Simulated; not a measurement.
### Question
Ag (fcc (Cu type), Fm-3m) is relaxed with the unnamed program at the PBE level (PAW). What lattice parameters of the conventional cell result?

### Answer
a = 4.148 Å.

Measured, for comparison: a (Å) 4.062 [static lattice; 0 K; as given in Daniel Mejia-Rodriguez, S. B. Trickey, Physical review. B. (2018), arXiv:1807.09216] against 4.148. The calculation is for a static lattice.

The cell was relaxed with PBE under the symmetry of its start. The run is not spin-polarised.

Potentials: the later of the program's two PAW sets.
